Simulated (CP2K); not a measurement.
# revPBE-D3(BJ)/TZV2P-MOLOPT-PBE-GTH (core potential) run of C2H2Cl2 (cis-1,2-Dichloroethene)

Aim: the vertical singlet–triplet gap of C2H2Cl2 (cis-1,2-Dichloroethene) at revPBE-D3(BJ)/TZV2P-MOLOPT-PBE-GTH (core potential), from 2 runs. 

The results are computed with CP2K 2026.2.

1 further run of the same task is left out (set aside as unsound or not needed).

**Measured values to compare with.**

From NIST CCCBDB, for the gas: dipole moment 1.9 D.

The results are compared with them further down.

### 1 The molecule

The species is C2H2Cl2 (6 atoms), meant as a singlet with charge 0. As SMILES, `Cl/C=C\Cl`. The coordinates come from a PBE0-D4/def2-TZVP relaxation.

Bond lengths: Cl1–C2 1.705 Å, C2–C3 1.324 Å, C3–Cl4 1.705 Å, C2–H5 1.082 Å, C3–H6 1.082 Å. Angles: Cl1–C2–C3 124.9°, C2–C3–Cl4 124.9°, Cl1–C2–H5 114.8°, C3–C2–H5 120.4°, C2–C3–H6 120.4°, Cl4–C3–H6 114.8°.

### 2 The energy at revPBE-D3(BJ)/TZV2P-MOLOPT-PBE-GTH (core potential)

job.inp reads:

```
&FORCE_EVAL
   METHOD Quickstep
   &DFT
      BASIS_SET_FILE_NAME BASIS_MOLOPT_UZH
      POTENTIAL_FILE_NAME POTENTIAL_UZH
      CHARGE 0
      MULTIPLICITY 1
      &QS
         METHOD GPW
         EPS_DEFAULT 1.0E-10
      &END QS
      ! real-space grids
      &MGRID
         CUTOFF 400
         REL_CUTOFF 50
         NGRIDS 4
      &END MGRID
      &POISSON
         PERIODIC NONE
         POISSON_SOLVER MULTIPOLE
      &END POISSON
      &SCF
         SCF_GUESS ATOMIC
         EPS_SCF 1.0E-06
         MAX_SCF 80
         ADDED_MOS 10
         &DIAGONALIZATION
            ALGORITHM STANDARD
         &END DIAGONALIZATION
         &MIXING
            METHOD PULAY_MIXING
            ALPHA 0.3
            NBUFFER 4
         &END MIXING
      &END SCF
      ! functional
      &XC
         &XC_FUNCTIONAL
            &PBE
               PARAMETRIZATION REVPBE
            &END PBE
         &END XC_FUNCTIONAL
         &VDW_POTENTIAL
            POTENTIAL_TYPE PAIR_POTENTIAL
            &PAIR_POTENTIAL
               TYPE DFTD3(BJ)
               PARAMETER_FILE_NAME dftd3.dat
               REFERENCE_FUNCTIONAL revPBE
               R_CUTOFF 15
            &END PAIR_POTENTIAL
         &END VDW_POTENTIAL
      &END XC
      ! extra output
      &PRINT
         &MOMENTS
            PERIODIC F
            REFERENCE COM
            MAX_MOMENT 1
         &END MOMENTS
         &MO ON
            ENERGIES T
            OCCUPATION_NUMBERS T
            NDIGITS 6
            &EACH
               QS_SCF 0
            &END EACH
            ADD_LAST NUMERIC
         &END MO
         &HIRSHFELD OFF
         &END HIRSHFELD
      &END PRINT
   &END DFT
   &SUBSYS
      ! box in angstrom
      &CELL
         ABC [angstrom] 10.6 10.4 7.8
         PERIODIC NONE
      &END CELL
      &COORD
         UNIT bohr
         Cl     1.3518534    -3.5425184    -0.8468997
         C      1.2127506    -0.4222026    -0.0546509
         C     -0.8987537     0.8988671     0.1904277
         Cl    -3.8677403    -0.2768638    -0.2410724
         H      3.0289475     0.4650805     0.2523918
         H     -0.8270575     2.8776371     0.6998034
      &END COORD
      &TOPOLOGY
         &CENTER_COORDINATES
         &END CENTER_COORDINATES
      &END TOPOLOGY
      &KIND Cl
         BASIS_SET TZV2P-MOLOPT-PBE-GTH-q7
         POTENTIAL GTH-PBE-q7
      &END KIND
      &KIND C
         BASIS_SET TZV2P-MOLOPT-PBE-GTH-q4
         POTENTIAL GTH-PBE-q4
      &END KIND
      &KIND H
         BASIS_SET TZV2P-MOLOPT-PBE-GTH-q1
         POTENTIAL GTH-PBE-q1
      &END KIND
   &END SUBSYS
&END FORCE_EVAL

&GLOBAL
   PROJECT job
   RUN_TYPE ENERGY
   PRINT_LEVEL MEDIUM
&END GLOBAL
```

Started as:

```console
OMP_NUM_THREADS=1 cp2k.psmp job.inp > job.out
```

Output:

```text
CP2K| version string:                                       CP2K version 2026.2
[...]
 GLOBAL| Method name                                                        CP2K
[...]
 GLOBAL| Run type                                                         ENERGY
[...]
 DFT| Spin restricted Kohn-Sham (RKS) calculation                            RKS
 DFT| Multiplicity                                                             1
[...]
 DFT| Charge                                                                   0
[...]
 FUNCTIONAL| PBE:
[...]
 QS| Method:                                                                 GPW
[...]
 QS| Density cutoff [a.u.]:                                                200.0
[...]
 QS| Relative density cutoff [a.u.]:                                        25.0
[...]
                             - Atoms:                                          6
[...]
                             - Spherical basis functions:                    144
[...]
 Number of electrons:                                                         24
[...]
     1 NoMix/Diag. 0.30E+00    0.8     0.78457032       -42.4641102437 -4.25E+01
[...]
    23 Pulay/Diag. 0.30E+00    0.9     0.00000082       -42.5680763120  4.27E-07
  *** SCF run converged in    23 steps ***
[...]
  Overlap energy of the core charge distribution:               0.00000192253762
  Self energy of the core charge distribution:                -96.87939256167188
  Core Hamiltonian energy:                                     24.78851050829739
  Hartree energy:                                              39.58365575884772
  Exchange-correlation energy:                                -10.04727910618097
  Dispersion energy:                                           -0.01357283378556
  Total energy:                                               -42.56807631195567
[...]
                     Mulliken Population Analysis
 #  Atom  Element  Kind  Atomic population                           Net charge
       1     Cl       1          7.269193                             -0.269193
       2     C        2          3.742083                              0.257917
       3     C        2          3.742444                              0.257556
       4     Cl       1          7.268566                             -0.268566
       5     H        3          0.988917                              0.011083
       6     H        3          0.988797                              0.011203
 # Total charge                             24.000000                 -0.000000
[...]
  Dipole moment [Debye]
    X=  0.9208268E+00 Y=  0.1402617E+01 Z=  0.4081357E+00  Total=      1.7267981
 ENERGY| Total FORCE_EVAL ( QS ) energy [hartree]            -42.568076311955672
[...]
```

Run time: 22 s. Hardware: 1 thread of Arm Neoverse V2, shared host; peak memory 0.92 GiB.

### 3 The triplet at the same level

job.inp reads:

```
&GLOBAL
   PROJECT_NAME job
   RUN_TYPE ENERGY
   PRINT_LEVEL MEDIUM
&END GLOBAL

&FORCE_EVAL
   METHOD QS
   &DFT
      BASIS_SET_FILE_NAME BASIS_MOLOPT_UZH
      POTENTIAL_FILE_NAME POTENTIAL_UZH
      MULTIPLICITY 3
      SPIN_POLARIZED T
      &QS
         METHOD GPW
         EPS_DEFAULT 1.0E-10
      &END QS
      &MGRID
         CUTOFF 400
         REL_CUTOFF 50
         NGRIDS 4
      &END MGRID
      &POISSON
         PERIODIC NONE
         POISSON_SOLVER MULTIPOLE
      &END POISSON
      &SCF
         SCF_GUESS ATOMIC
         EPS_SCF 1.0E-06
         MAX_SCF 30
         &OT
            MINIMIZER DIIS
            PRECONDITIONER FULL_ALL
         &END OT
         &OUTER_SCF
            EPS_SCF 1.0E-06
            MAX_SCF 8
         &END OUTER_SCF
      &END SCF
      &XC
         &XC_FUNCTIONAL
            &PBE
               PARAMETRIZATION REVPBE
            &END PBE
         &END XC_FUNCTIONAL
         &VDW_POTENTIAL
            POTENTIAL_TYPE PAIR_POTENTIAL
            &PAIR_POTENTIAL
               TYPE DFTD3(BJ)
               PARAMETER_FILE_NAME dftd3.dat
               REFERENCE_FUNCTIONAL revPBE
               R_CUTOFF 15
            &END PAIR_POTENTIAL
         &END VDW_POTENTIAL
      &END XC
      &PRINT
         &MOMENTS
            PERIODIC F
            REFERENCE COM
            MAX_MOMENT 1
         &END MOMENTS
         &MO_CUBES
            NLUMO 1
            NHOMO -1
            WRITE_CUBE F
         &END MO_CUBES
         &HIRSHFELD OFF
         &END HIRSHFELD
      &END PRINT
   &END DFT
   &SUBSYS
      &CELL
         ABC 10.6 10.4 7.8
         PERIODIC NONE
      &END CELL
      &COORD
         Cl     0.715370    -1.874620    -0.448160
         C      0.641760    -0.223420    -0.028920
         C     -0.475600     0.475660     0.100770
         Cl    -2.046720    -0.146510    -0.127570
         H      1.602850     0.246110     0.133560
         H     -0.437660     1.522780     0.370320
      &END COORD
      &TOPOLOGY
         &CENTER_COORDINATES
         &END CENTER_COORDINATES
      &END TOPOLOGY
      &KIND Cl
         BASIS_SET TZV2P-MOLOPT-PBE-GTH-q7
         POTENTIAL GTH-PBE-q7
      &END KIND
      &KIND C
         BASIS_SET TZV2P-MOLOPT-PBE-GTH-q4
         POTENTIAL GTH-PBE-q4
      &END KIND
      &KIND H
         BASIS_SET TZV2P-MOLOPT-PBE-GTH-q1
         POTENTIAL GTH-PBE-q1
      &END KIND
   &END SUBSYS
&END FORCE_EVAL
```

Started as:

```console
OMP_NUM_THREADS=1 cp2k.psmp job.inp > job.out
```

Output, cut to the lines that bear on the results:

```text
CP2K| version string:                                       CP2K version 2026.2
[...]
 GLOBAL| Method name                                                        CP2K
[...]
 GLOBAL| Run type                                                         ENERGY
[...]
 DFT| Spin unrestricted (spin-polarized) Kohn-Sham calculation               UKS
 DFT| Multiplicity                                                             3
[...]
 DFT| Charge                                                                   0
[...]
 FUNCTIONAL| PBE:
[...]
 QS| Method:                                                                 GPW
[...]
 QS| Density cutoff [a.u.]:                                                200.0
[...]
 QS| Relative density cutoff [a.u.]:                                        25.0
[...]
                             - Atoms:                                          6
[...]
                             - Spherical basis functions:                    144
[...]
 Number of electrons:                                                         13
[...]
     1 OT DIIS     0.15E+00    1.3     0.05481418       -40.9395779279 -4.09E+01
[...]
     6 OT DIIS     0.15E+00    1.4     0.00000043       -42.4274781396 -1.97E-09
  *** SCF run converged in     6 steps ***
[...]
  Overlap energy of the core charge distribution:               0.00000192253625
  Self energy of the core charge distribution:                -96.87939256167188
  Core Hamiltonian energy:                                     25.03677463559383
  Hartree energy:                                              39.52112600436629
  Exchange-correlation energy:                                -10.09241530667553
  Dispersion energy:                                           -0.01357283376913
  Total energy:                                               -42.42747813962018
[...]
                     Mulliken Population Analysis
 #  Atom  Element  Kind  Atomic population (alpha,beta) Net charge  Spin moment
       1     Cl       1         3.712302     3.525851    -0.238153     0.186451
       2     C        2         2.297966     1.460207     0.241827     0.837758
       3     C        2         2.298218     1.460368     0.241414     0.837850
[...]
  Dipole moment [Debye]
    X=  0.6778525E+00 Y=  0.1037059E+01 Z=  0.3015685E+00  Total=      1.2751152
[...]
 HOMO - LUMO gap [eV] :    2.501327
 ENERGY| Total FORCE_EVAL ( QS ) energy [hartree]            -42.427478139620185
[...]
```

Run time: 53 s. Hardware: 1 thread of Arm Neoverse V2, shared host; peak memory 0.85 GiB.

### 4 Outcome

At revPBE-D3(BJ)/TZV2P-MOLOPT-PBE-GTH (core potential):

```
                                        quantity          value
                           singlet: total energy   -42.56808 Eh
                          singlet: dipole moment         1.73 D
                            singlet: HOMO energy       -6.11 eV
                            singlet: LUMO energy       -1.35 eV
                          singlet: HOMO–LUMO gap        4.76 eV
                      singlet: dispersion energy  -35.64 kJ/mol
                           triplet: total energy   -42.42748 Eh
                          triplet: dipole moment         1.28 D
     triplet: HOMO energy (highest over α and β)       -2.29 eV
                      triplet: dispersion energy  -35.64 kJ/mol
                                   triplet: ⟨S²⟩          2.008
vertical energy of the triplet above the singlet       3.826 eV
```

What this shows: At this shape the triplet lies 3.83 eV (88 kcal/mol) above the singlet. At revPBE-D3(BJ)/TZV2P-MOLOPT-PBE-GTH: The measured dipole moment is 1.90 D (NIST CCCBDB); the computed value is 0.17 D (9 %) too low.
